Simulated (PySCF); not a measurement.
# cyclopropene (C3H4): geometry, NMR shifts, spin-spin couplings, electronic excitations and core binding energies

What NMR shifts, spin-spin couplings, electronic excitations and core binding energies should cyclopropene (C3H4) (`C1=CC1`) show?

Computed with PySCF 2.14.0, with density-fitted response routines of our own, on a single molecule in the gas phase. Atoms count from 0, in the outputs and in this text.

**1. Starting geometry**

7 atoms, charge 0, multiplicity 1; geometry from: MMFF94s. The atoms were then displaced at random by about 0.03 Å, so the start is not that level's minimum.

Bonds of the start (Å): C0–C1 1.25, C1–C2 1.39, C2–C0 1.29, C0–H3 1.12, C1–H4 1.07, C2–H5 1.12, C2–H6 1.10.

**2. Relaxing the molecule at PBE0-D3(BJ)/def2-SVP**

What the job is given:

```
{"job": {"xc": "PBE0", "basis": "def2-SVP", "d3": "d3bj", "grid": 1, "shake": 0.03, "kind": "geom"}, "charge": 0, "multiplicity": 1}
C     -0.456000     0.592890     0.110430
C     -0.597370    -0.632250    -0.082980
C      0.662640    -0.040480    -0.040050
H     -0.915420     1.604480     0.220130
H     -1.175150    -1.516600    -0.219840
H      1.278430    -0.169480     0.884590
H      1.294730     0.059440    -0.940830
```

Command:

```console
OMP_NUM_THREADS=1 python probes_run.py task.json out
```

The driver reads the jobs from task.json and runs them one after another.

**Question.** This job is followed by: GIAO PBE0/pcSseg-1 NMR shielding, non-relativistic, gas phase; B3LYP/pcJ-1 indirect spin-spin coupling, non-relativistic, gas phase; TDDFT wB97X-D/def2-SVPD, vertical, gas phase, core orbitals frozen in the response; GIAO WP04/pcSseg-2 NMR shielding, non-relativistic, gas phase; delta-SCF UKS SCAN, pcX-2 on the ionised atom, pcseg-1 elsewhere, spin-free X2C. Predict these results of the whole session: point group; rotational constants (main isotopes); ¹³C shifts against TMS (PBE0/pcSseg-1, means over atoms taken as alike); ¹H shifts against TMS (PBE0/pcSseg-1, means over atoms taken as alike); largest coupling of the table (B3LYP/pcJ-1); lowest singlet (wB97X-D/def2-SVPD); brightest single state of those computed; lowest triplet; vertical ionisation energy (ΔSCF); C1s binding energies, SCAN/pcX-2; range of the shift of C2.

The runs gave:

```
                                                               quantity                         value
                                                            point group                           C2v
                                   rotational constants (main isotopes)       29.93, 22.07, 13.89 GHz
¹³C shifts against TMS (PBE0/pcSseg-1, means over atoms taken as alike)                118.5, 5.8 ppm
 ¹H shifts against TMS (PBE0/pcSseg-1, means over atoms taken as alike)                7.29, 1.16 ppm
                            largest coupling of the table (B3LYP/pcJ-1)       ¹J(C,H) C0–H3, 242.2 Hz
                                     lowest singlet (wB97X-D/def2-SVPD)   6.45 eV (192 nm), f = 0.072
                               brightest single state of those computed  state 10, 9.29 eV, f = 0.096
                                                         lowest triplet                       4.19 eV
                                      vertical ionisation energy (ΔSCF)                       9.71 eV
                                       C1s binding energies, SCAN/pcX-2       C2 291.06, C0 290.90 eV
                                               range of the shift of C2                5.8 to 7.5 ppm
```

In words: The optimisation took 8 steps and gained 1.173 eV; among the close pairs (by a distance rule), C0–C2 changed most, from 1.294 to 1.500 Å. C0, C1 (mean) (alkene CH) lies farthest downfield among carbon, at 118.5 ppm; an sp2 carbon of a C=C bond. H3, H4 (mean) (hydrogen on an alkene CH) lies farthest downfield among hydrogen, at 7.29 ppm; olefinic region. At PBE0/pcSseg-1: The largest span, 270 ppm, is at C0, C1, where the paramagnetic term is -189 ppm. Of the pairs tabulated at B3LYP/pcJ-1, C0–H3 (mean over like pairs) couples most strongly (242.2 Hz; Fermi contact 241.8 Hz). The lowest computed singlet (6.45 eV, vertical) stands against 6.45 eV for the lowest singlet in the measured list; the two are paired by order alone, not by symmetry. The lowest computed triplet (4.19 eV, vertical) stands against 4.16 eV for the lowest triplet in the measured list; the two are paired by order alone, not by symmetry. The lowest singlet, at 6.45 eV, is HOMO→LUMO 0.96 and is bright; of the 10 states computed, the strongest absorption comes from states 8 to 10 together at 9.29 eV (the last computed, so partners may be missing). The lowest triplet lies 2.25 eV below the lowest singlet (triplets in Tamm-Dancoff, singlets in full TDDFT). At wB97X-D/def2-SVPD, the highest states lie near or above the ionisation energy, where they hang on the basis. The orbital energy would give 9.08 eV for ionisation, ΔSCF gives 9.71 eV. The dipole moment, 0.49 D, compares with 0.45 D measured. Across the 2 runs the shift of C2 moves most, between 5.8 (PBE0/pcSseg-1) and 7.5 ppm (WP04/pcSseg-2).

**Sources of the measured values.**

NIST CCCBDB Release 22 (SRD 101), experimental dipoles reports, for the gas: dipole moment 0.454 D.

From Loos, Scemama, Blondel, Garniron, Caffarel, Jacquemin (2018), arXiv:1807.02045, literature column, for the gas: excitation to 3B 2(pi->pi*) 4.16 eV; excitation to 1B 1(sigma->pi*) 6.45 eV; excitation to 1B 2(pi->pi*) 7 eV.

Time and hardware: 6 timed runs behind this (inputs of 7 atoms) took 2.5 to 7.6 s of wall time each (median 5.6 s), on one thread of Arm Neoverse V1. Among them: PBE0/pcSseg-1 NMR shielding, 2.5 s; B3LYP/pcJ-1 indirect spin-spin coupling, 5.4 s; TDDFT wB97X-D/def2-SVPD, 5.7 s; WP04/pcSseg-2 NMR shielding, 6.2 s; PBE0-D3(BJ)/def2-SVP geometry optimisation, 7.6 s. This isn't a like-for-like benchmark. The hosts were shared, so the times are rough.
